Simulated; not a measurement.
Problem. Si$_{2}$W (MoSi2 or CaC2 type, I4/mmm) is relaxed with the unnamed program at the r²SCAN level (PAW). What lattice parameters of the conventional cell result?

Solution. a = 3.211 Å, c = 7.805 Å.

Problem. Give the free coordinates with the occupied sites.

Solution. In one choice of origin and axes:

```json
[
 {"atom": "W", "site": "2a", "symmetry": "4/mmm", "x": "0.0000", "y": "0.0000", "z": "0.0000"},
 {"atom": "Si", "site": "4e", "symmetry": "4mm", "x": "0.0000", "y": "0.0000", "z": "0.3348"}
]
```

Problem. Is it a metal or does it have a gap at this level?

Solution. No gap at this level.

Measured, for comparison: a (Å) 3.214 [temperature not stated; as given in Orest Pavlosiuk, Przemysław Wojciech Swatek, Jian-Ping Wang et al., Physical review. B. (2022), arXiv:2202.05362] against 3.211; c (Å) 7.831 [temperature not stated; as given in Orest Pavlosiuk, Przemysław Wojciech Swatek, Jian-Ping Wang et al., Physical review. B. (2022), arXiv:2202.05362] against 7.805. The calculation is for a static lattice.

Symmetry was held in the r²SCAN relaxation. The run is not spin-polarised. Scalar-relativistic: spin–orbit coupling is off unless named, which matters more the heavier the elements.

Potentials: the later of the program's two PAW sets.
